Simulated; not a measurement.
# AlF− (quartet): correlated methods under varied settings

Aim: run AlF− (quartet) at one geometry under a spread of methods and options, and see what each costs and gives.

Program: an electronic-structure code, Gaussian basis. Level of theory: the settings change from run to run. These are calculated values, not measurements.

24 further runs of the same task are left out: 9 for a known fault of the program, 5 that didn't finish, 10 set aside as unsound or not needed.

### 1 The system

The geometry is a PBE0/def2-TZVPD stationary point (not a proven minimum).

2 atoms, charge -1, spin multiplicity 4.

Atoms are counted from 1 here; the program's logs count them from 0.

Bond lengths: Al1–F2 1.719 Å.

As a file:

```xyz
2
charge -1, multiplicity 4
Al    0.0000    0.0000    0.0000
F     0.0000    0.0000    1.7190
```

### 2 MRCISD+Q(5,6)/cc-pVDZ

Input file in.yaml:

```yaml
crystal:
  periodic: [false, false, false]
  atoms:
    - {symbol: Al, position_ang: [0.000000, 0.000000, 0.000000]}
    - {symbol: F, position_ang: [0.000000, 0.000000, 1.719000]}
basis:
  gaussian: {orbitals: cc-pVDZ}
total_charge: -1
magnetization: {spin_polarized: false, initial_magnetization: 3}
correlation: {method: fic_mrcisd_q, electrons: valence, active_space: {window: {electrons: 5, orbitals: 6}, states: [{multiplicity: 4, weights: [1, 0.5, 1]}], root: 2}}
```

Launch:

```
$ dft run in.yaml --threads 1 --pin off --events-out ev --progress --plain --max-ram 2393MiB
```

Output, cut to the lines that bear on the results:

```text
Functional definition: HF
  name "HF"
  cite "Fock, Z. Phys. 61, 126 (1930) doi:10.1007/BF01340294"
  parent pbe
[...]
547 factors; integrals over basis functions are off by at most 1.0e-7 eV
[...]
mean field -9288.23364245 eV, -341.3362905690 hartree, gradient 2.2e-6 eV, S^2 3.750000; 0 other end points of the search recorded, 0 dependent functions left out
reference -9288.23364245 eV, -341.3362905690 hartree; 13, 10 occupied and 19, 22 virtual orbitals, 547 factors
state -9288.65553470 eV, -341.3517948233 hartree
state -9286.05995219 eV, -341.2564089255 hartree
state -9286.05995219 eV, -341.2564089255 hartree
contracted CI cycle   1: correlation 0.00000000 eV, 0.0000000000 hartree, residual 2.88e1 eV
contracted CI cycle   2: correlation -5.14672819 eV, -0.1891387725 hartree, residual 4.61e0 eV
contracted CI cycle   3: correlation -5.34056149 eV, -0.1962620148 hartree, residual 1.23e0 eV
contracted CI cycle   4: correlation -5.35716463 eV, -0.1968721688 hartree, residual 3.54e-1 eV
contracted CI cycle   5: correlation -5.35861959 eV, -0.1969256378 hartree, residual 1.13e-1 eV
contracted CI cycle   6: correlation -5.35876570 eV, -0.1969310071 hartree, residual 3.54e-2 eV
contracted CI cycle   7: correlation -5.35878250 eV, -0.1969316245 hartree, residual 1.34e-2 eV
contracted CI cycle   8: correlation -5.35878444 eV, -0.1969316957 hartree, residual 3.63e-3 eV
[...]
contracted CI cycle   8: correlation -5.53301496 eV, -0.2033345492 hartree, residual 6.73e-3 eV
contracted CI cycle   9: correlation -5.53301551 eV, -0.2033345696 hartree, residual 2.50e-3 eV
contracted CI cycle  10: correlation -5.53301559 eV, -0.2033345726 hartree, residual 8.75e-4 eV
contracted CI cycle   1: correlation 0.00000000 eV, 0.0000000000 hartree, residual 2.90e1 eV
contracted CI cycle   2: correlation -5.28728928 eV, -0.1943042973 hartree, residual 4.71e0 eV
contracted CI cycle   3: correlation -5.50515360 eV, -0.2023106632 hartree, residual 1.43e0 eV
contracted CI cycle   4: correlation -5.52955952 eV, -0.2032075642 hartree, residual 4.78e-1 eV
contracted CI cycle   5: correlation -5.53257249 eV, -0.2033182889 hartree, residual 1.79e-1 eV
contracted CI cycle   6: correlation -5.53296149 eV, -0.2033325845 hartree, residual 6.07e-2 eV
contracted CI cycle   7: correlation -5.53300956 eV, -0.2033343509 hartree, residual 2.21e-2 eV
contracted CI cycle   8: correlation -5.53301496 eV, -0.2033345492 hartree, residual 6.73e-3 eV
contracted CI cycle   9: correlation -5.53301551 eV, -0.2033345696 hartree, residual 2.50e-3 eV
contracted CI cycle  10: correlation -5.53301559 eV, -0.2033345726 hartree, residual 8.75e-4 eV
state -9286.05995219 eV, -341.2564089255 hartree; corrected -9291.92266055 eV, -341.4718594840 hartree
state -9286.05995219 eV, -341.2564089255 hartree; corrected -9291.92266055 eV, -341.4718594840 hartree
an earlier search ended where averaged states of different weights were degenerate, so these states were given the mean of their weights and the orbitals were optimised with it
Total energy: -9291.92266055 eV, -341.4718594840 hartree
```

Run time: 2.6 s. Hardware: 1 thread of Arm Neoverse V2, shared host.

From the report: 32 determinants; active occupations (of the averaged states) 1.99, 1.00, 0.70, 0.70, 0.60, 0.01.

### 3 MP2 on ROHF/STO-3G

Input file in.yaml:

```yaml
crystal:
  periodic: [false, false, false]
  atoms:
    - {symbol: Al, position_ang: [0.000000, 0.000000, 0.000000]}
    - {symbol: F, position_ang: [0.000000, 0.000000, 1.719000]}
basis:
  gaussian: {orbitals: STO-3G}
total_charge: -1
magnetization: {spin_polarized: false, initial_magnetization: 3}
correlation: {method: mp2, electrons: valence}
```

The command is unchanged.

Output:

```text
Functional definition: HF
  name "HF"
  cite "Fock, Z. Phys. 61, 126 (1930) doi:10.1007/BF01340294"
  parent pbe
  exchange = exact_x
  correlation = 0
162 factors; integrals over basis functions are off by at most 2.6e-5 eV
mean field evaluation 1: about -9154.8670 eV, gradient 1.5e1 eV
mean field evaluation 2: about -9154.9024 eV, gradient 1.5e1 eV
mean field evaluation 4: about -9157.5998 eV, gradient 3.6e0 eV
mean field evaluation 8: about -9157.8075 eV, gradient 1.7e-2 eV
mean field evaluation 16: about -9157.8075 eV, gradient 1.2e-6 eV
mean field -9157.80750547 eV, -336.5432184410 hartree, gradient 1.2e-6 eV, S^2 3.750000; 1 other end points of the search recorded, 0 dependent functions left out
mean field evaluation 32: about -9150.0431 eV, gradient 7.0e0 eV
6 core orbitals not correlated: weight in the atoms' cores, before any rotation towards them, 1.000 or more for the frozen orbitals, at most 0.000 for the correlated occupied ones
reference -9157.80750547 eV, -336.5432184410 hartree; 7, 4 occupied and 1, 4 virtual orbitals, 162 factors
second order -0.39387714 eV of doubles, -0.00025324 eV of singles
Total energy: -9158.20163585 eV, -336.5577024656 hartree
```

Wall time 0.09 s (1 thread of Arm Neoverse V2, shared host).

### 4 MP2 on ROHF/def2-SVP

Input file in.yaml:

```yaml
crystal:
  periodic: [false, false, false]
  atoms:
    - {symbol: Al, position_ang: [0.000000, 0.000000, 0.000000]}
    - {symbol: F, position_ang: [0.000000, 0.000000, 1.719000]}
basis:
  gaussian: {orbitals: def2-SVP, fitting: {mean_field: def2-universal-jkfit}}
total_charge: -1
magnetization: {spin_polarized: false, initial_magnetization: 3}
correlation: {method: mp2, electrons: outside_noble_gas}
output: {forces: true}
```

The command is unchanged.

Output, cut to the lines that bear on the results:

```text
Functional definition: HF
  name "HF"
  cite "Fock, Z. Phys. 61, 126 (1930) doi:10.1007/BF01340294"
  parent pbe
[...]
205 factors; integrals over basis functions are off by at most 8.7e-2 eV
[...]
mean field -9283.53565669 eV, -341.1636427768 hartree, gradient 1.1e-6 eV, S^2 3.750000; 0 other end points of the search recorded, 0 dependent functions left out
[...]
6 core orbitals not correlated: weight in the atoms' cores, before any rotation towards them, 1.000 or more for the frozen orbitals, at most 0.000 for the correlated occupied ones
reference -9283.53565669 eV, -341.1636427768 hartree; 7, 4 occupied and 19, 22 virtual orbitals, 205 factors
second order -5.75016474 eV of doubles, -0.00549286 eV of singles
[...]
Total energy: -9289.29131429 eV, -341.3751592923 hartree
Atom 0 at     0.000000     0.000000     0.000000 Å, force    -0.000000     0.000000    -0.488840 eV/Å
Atom 1 at     0.000000     0.000000     1.719000 Å, force     0.000000    -0.000000     0.488840 eV/Å
Dipole moment:     0.000000     0.000000     0.154645 e Å
```

It took 0.18 s on 1 thread of Arm Neoverse V2, shared host.

### 5 MP2 on ROHF/STO-3G

Input file in.yaml:

```yaml
crystal:
  periodic: [false, false, false]
  atoms:
    - {symbol: Al, position_ang: [0.000000, 0.000000, 0.000000]}
    - {symbol: F, position_ang: [0.000000, 0.000000, 1.719000]}
basis:
  gaussian: {orbitals: STO-3G}
total_charge: -1
magnetization: {spin_polarized: false, initial_magnetization: 3}
correlation: {method: mp2, electrons: all}
output: {forces: true}
```

Launched as before.

Output, cut to the lines that bear on the results:

```text
Functional definition: HF
  name "HF"
  cite "Fock, Z. Phys. 61, 126 (1930) doi:10.1007/BF01340294"
  parent pbe
[...]
162 factors; integrals over basis functions are off by at most 2.6e-5 eV
[...]
mean field -9157.80750547 eV, -336.5432184410 hartree, gradient 1.2e-6 eV, S^2 3.750000; 1 other end points of the search recorded, 0 dependent functions left out
[...]
reference -9157.80750547 eV, -336.5432184410 hartree; 13, 10 occupied and 1, 4 virtual orbitals, 162 factors
second order -0.48943044 eV of doubles, -0.00082114 eV of singles
[...]
Total energy: -9158.29775704 eV, -336.5612348541 hartree
Atom 0 at     0.000000     0.000000     0.000000 Å, force     0.000000     0.000000    -1.945717 eV/Å
Atom 1 at     0.000000     0.000000     1.719000 Å, force    -0.000000    -0.000000     1.945717 eV/Å
Dipole moment:    -0.000000     0.000000    -0.052058 e Å
```

Run time: 0.09 s. Hardware: 1 thread of Arm Neoverse V2, shared host.

### 6 BCCD on UHF/def2-SVP

Input file in.yaml:

```yaml
crystal:
  periodic: [false, false, false]
  atoms:
    - {symbol: Al, position_ang: [0.000000, 0.000000, 0.000000]}
    - {symbol: F, position_ang: [0.000000, 0.000000, 1.719000]}
basis:
  gaussian: {orbitals: def2-SVP}
total_charge: -1
magnetization: {spin_polarized: true, initial_magnetization: 3}
correlation: {method: bccd, electrons: valence}
accuracy: high
scf: {lower_state_search: full}
```

The command is unchanged.

Output, cut to the lines that bear on the results:

```text
Functional definition: HF
  name "HF"
  cite "Fock, Z. Phys. 61, 126 (1930) doi:10.1007/BF01340294"
  parent pbe
[...]
519 factors; integrals over basis functions are off by at most 3.9e-9 eV
[...]
mean field -9283.54852690 eV, -341.1641157484 hartree, gradient 5.3e-8 eV, S^2 3.750812; 4 other end points of the search recorded, 0 dependent functions left out
determinant -9283.54852690 eV, -341.1641157484 hartree, with singles and doubles -9289.44604387 eV, -341.3808454996 hartree
determinant -9280.77961137 eV, -341.0623599795 hartree, with singles and doubles -9286.83456269 eV, -341.2848753362 hartree
6 core orbitals not correlated: weight in the atoms' cores, before any rotation towards them, 1.000 or more for the frozen orbitals, at most 0.000 for the correlated occupied ones
reference -9283.54852690 eV, -341.1641157484 hartree; 7, 4 occupied and 19, 22 virtual orbitals, 519 factors
second order -5.74718272 eV of doubles, -0.00000000 eV of singles
cycle   1  -5.88331674 eV  change    1.4e-2 eV  update   7.8e-3
[...]
cycle  19  -5.88232685 eV  change  -1.3e-10 eV  update  4.8e-10
Total energy: -9289.43085375 eV, -341.3802872731 hartree
```

Wall time 1.3 s (1 thread of Arm Neoverse V2, shared host).

From the report: ⟨S²⟩ of the determinant 3.751 (pure quartet: 3.75); correlation -5.8823 eV; largest double amplitude 0.04.

### 7 CCSD(T) on ROHF/aug-cc-pVDZ

Input file in.yaml:

```yaml
crystal:
  periodic: [false, false, false]
  atoms:
    - {symbol: Al, position_ang: [0.000000, 0.000000, 0.000000]}
    - {symbol: F, position_ang: [0.000000, 0.000000, 1.719000]}
basis:
  gaussian: {orbitals: aug-cc-pVDZ}
total_charge: -1
magnetization: {spin_polarized: false, initial_magnetization: 3}
correlation: {method: ccsd_t, electrons: outside_noble_gas}
scf: {omitted_lower_state_checks: [cluster_reference]}
output: {forces: true}
```

Launched as before.

Output, cut to the lines that bear on the results:

```text
Functional definition: HF
  name "HF"
  cite "Fock, Z. Phys. 61, 126 (1930) doi:10.1007/BF01340294"
  parent pbe
[...]
482 factors; integrals over basis functions are off by at most 6.1e-4 eV
[...]
mean field -9289.07193171 eV, -341.3670971314 hartree, gradient 1.4e-6 eV, S^2 3.750000; 3 other end points of the search recorded, 0 dependent functions left out
6 core orbitals not correlated: weight in the atoms' cores, before any rotation towards them, 1.000 or more for the frozen orbitals, at most 0.000 for the correlated occupied ones
reference -9289.07193171 eV, -341.3670971314 hartree; 7, 4 occupied and 37, 40 virtual orbitals, 482 factors
second order -6.53587724 eV of doubles, -0.00467775 eV of singles
cycle   1  -6.48429447 eV  change    5.6e-2 eV  update   7.9e-2
[...]
cycle  14  -6.70844247 eV  change    2.3e-7 eV  update   4.3e-7
perturbative correction -0.16136660 eV, -0.0059301132 hartree
[...]
Total energy: -9295.94174079 eV, -341.6195579582 hartree
Atom 0 at     0.000000     0.000000     0.000000 Å, force    -0.000000    -0.000000    -0.600185 eV/Å
Atom 1 at     0.000000     0.000000     1.719000 Å, force     0.000000    -0.000000     0.600185 eV/Å
Dipole moment:     0.000000     0.000000     0.515504 e Å
Checks for a lower state left out: cluster_reference
```

It took 3.7 s on 1 thread of Arm Neoverse V2, shared host.

From the report: correlation -6.8698 eV; T1 0.020; largest double amplitude 0.07.

### 8 BCCD/cc-pVDZ

Input file in.yaml:

```yaml
crystal:
  periodic: [false, false, false]
  atoms:
    - {symbol: Al, position_ang: [0.000000, 0.000000, 0.000000]}
    - {symbol: F, position_ang: [0.000000, 0.000000, 1.719000]}
basis:
  gaussian: {orbitals: cc-pVDZ, point_charges: [{charge: -1.00, position_ang: [2.605, -0.942, 0.237]}]}
total_charge: -1
magnetization: {spin_polarized: true, initial_magnetization: 3}
hamiltonian: {xc: {name: B3LYP}}
correlation: {method: bccd, electrons: all}
output: {forces: true}
```

The command is unchanged.

Output, cut to the lines that bear on the results:

```text
Functional definition: B3LYP
  name "B3LYP"
  cite "Stephens, Devlin, Chabalowski & Frisch, J. Phys. Chem. 98, 11623 (1994) doi:10.1021/j100096a001"
  cite "Becke, Phys. Rev. A 38, 3098 (1988) doi:10.1103/PhysRevA.38.3098"
  cite "Lee, Yang & Parr, Phys. Rev. B 37, 785 (1988) doi:10.1103/PhysRevB.37.785"
  cite "Vosko, Wilk & Nusair, Can. J. Phys. 58, 1200 (1980) doi:10.1139/p80-159"
[...]
311 factors; integrals over basis functions are off by at most 9.2e-4 eV
[...]
mean field -9308.49772763 eV, -342.0809819640 hartree, gradient 1.8e-6 eV, S^2 3.750580; 3 other end points of the search recorded, 0 dependent functions left out
reference -9283.79369001 eV, -341.1731253264 hartree; 13, 10 occupied and 19, 22 virtual orbitals, 311 factors
second order -6.29428136 eV of doubles, -0.27978181 eV of singles
cycle   1  -6.27744791 eV  change    2.9e-1 eV  update   7.6e-2
[...]
cycle  15  -6.47380578 eV  change    2.6e-7 eV  update   6.4e-7
[...]
Total energy: -9290.26749579 eV, -341.4110333007 hartree
Atom 0 at     0.000000     0.000000     0.000000 Å, force    -0.273822     0.099017    -1.248016 eV/Å
Atom 1 at     0.000000     0.000000     1.719000 Å, force     0.206274    -0.074591     1.105746 eV/Å
Dipole moment:     0.614339    -0.222152     0.265254 e Å
```

Run time: 4.9 s. Hardware: 1 thread of Arm Neoverse V2, shared host.

From the report: ⟨S²⟩ of the determinant 3.751 (pure quartet: 3.75); correlation -6.4738 eV; largest double amplitude 0.05.

### 9 BCCD on UHF/6-31++G**

Input file in.yaml:

```yaml
crystal:
  periodic: [false, false, false]
  atoms:
    - {symbol: Al, position_ang: [0.000000, 0.000000, 0.000000]}
    - {symbol: F, position_ang: [0.000000, 0.000000, 1.719000]}
basis:
  gaussian: {orbitals: "6-31++G**"}
total_charge: -1
magnetization: {spin_polarized: true, initial_magnetization: 3}
correlation: {method: bccd, electrons: outside_noble_gas, diis_vectors: 4}
```

Launched as before.

Output, cut to the lines that bear on the results:

```text
Functional definition: HF
  name "HF"
  cite "Fock, Z. Phys. 61, 126 (1930) doi:10.1007/BF01340294"
  parent pbe
[...]
331 factors; integrals over basis functions are off by at most 6.7e-4 eV
[...]
mean field -9288.34355622 eV, -341.3403298256 hartree, gradient 3.4e-6 eV, S^2 3.750809; 5 other end points of the search recorded, 0 dependent functions left out
determinant -9288.34355622 eV, -341.3403298256 hartree, with singles and doubles -9294.08264833 eV, -341.5512375706 hartree
determinant -9286.60028729 eV, -341.2762658741 hartree, with singles and doubles -9292.37438440 eV, -341.4884600290 hartree
determinant -9286.39790652 eV, -341.2688285180 hartree, with singles and doubles -9292.18904375 eV, -341.4816488858 hartree
determinant -9285.60767845 eV, -341.2397881721 hartree, with singles and doubles -9291.27637680 eV, -341.4481089942 hartree
6 core orbitals not correlated: weight in the atoms' cores, before any rotation towards them, 1.000 or more for the frozen orbitals, at most 0.000 for the correlated occupied ones
reference -9288.34355622 eV, -341.3403298256 hartree; 7, 4 occupied and 29, 32 virtual orbitals, 331 factors
second order -5.64387651 eV of doubles, -0.00000000 eV of singles
cycle   1  -5.71405133 eV  change    2.5e-2 eV  update   1.3e-2
[...]
cycle   8  -5.70989357 eV  change    6.8e-7 eV  update   5.0e-6
Total energy: -9294.05344979 eV, -341.5501645441 hartree
```

It took 1.4 s on 1 thread of Arm Neoverse V2, shared host.

From the report: ⟨S²⟩ of the determinant 3.751 (pure quartet: 3.75); correlation -5.7099 eV; largest double amplitude 0.05.

### 10 MP2 on ROHF/aug-cc-pVDZ

Input file in.yaml:

```yaml
crystal:
  periodic: [false, false, false]
  atoms:
    - {symbol: Al, position_ang: [0.000000, 0.000000, 0.000000]}
    - {symbol: F, position_ang: [0.000000, 0.000000, 1.719000]}
basis:
  gaussian: {orbitals: aug-cc-pVDZ, point_charges: [{charge: 1.00, position_ang: [3.724, -0.270, 0.177]}]}
total_charge: -1
magnetization: {spin_polarized: false, initial_magnetization: 3}
correlation: {method: mp2, electrons: all}
```

Launched as before.

Output, cut to the lines that bear on the results:

```text
Functional definition: HF
  name "HF"
  cite "Fock, Z. Phys. 61, 126 (1930) doi:10.1007/BF01340294"
  parent pbe
[...]
482 factors; integrals over basis functions are off by at most 6.1e-4 eV
[...]
mean field -9294.20927431 eV, -341.5558909894 hartree, gradient 3.0e-6 eV, S^2 3.750000; 4 other end points of the search recorded, 0 dependent functions left out
[...]
reference -9294.20927431 eV, -341.5558909894 hartree; 13, 10 occupied and 37, 40 virtual orbitals, 482 factors
second order -6.69098989 eV of doubles, -0.00544383 eV of singles
Total energy: -9300.90570802 eV, -341.8019803894 hartree
```

Wall time 1.1 s (1 thread of Arm Neoverse V2, shared host).

### 11 All runs side by side

Where basis and cores are those of an earlier UCCSDT(Q)/aug-cc-pVDZ run (-9295.9655 eV), and the state is the same kind, the miss against it is given.

```tsv
level	correlated	functions	energy (eV)	from UCCSDT(Q) (meV)	time
MRCISD+Q(5,6)/cc-pVDZ (excited root 2 of an average)	valence	32	-9291.9227		2.6 s
MP2 on ROHF/STO-3G	valence	14	-9158.2016		0.09 s
MP2 on ROHF/def2-SVP	outside noble gas	32	-9289.2913		0.18 s
MP2 on ROHF/STO-3G	all	14	-9158.2978		0.09 s
BCCD on UHF/def2-SVP	valence	32	-9289.4309		1.3 s
CCSD(T) on ROHF/aug-cc-pVDZ	outside noble gas	50	-9295.9417	23.7	3.7 s
BCCD/cc-pVDZ (beside a point charge, on B3LYP orbitals)	all	32	-9290.2675		4.9 s
BCCD on UHF/6-31++G**	outside noble gas	42	-9294.0534		1.4 s
MP2 on ROHF/aug-cc-pVDZ (beside a point charge)	all	50	-9300.9057		1.1 s
```

### 12 Results

```
quantity                                                           value
    runs                                                               9
quickest                                      MP2 on ROHF/STO-3G, 0.09 s
 slowest  BCCD/cc-pVDZ (beside a point charge, on B3LYP orbitals), 4.9 s
```

In words: Total energies in different bases, with other cores or another treatment of relativity can't be set against each other. BCCD/cc-pVDZ (beside a point charge, on B3LYP orbitals) took 54 times as long as MP2 on ROHF/STO-3G; the jobs differ in more than the method.
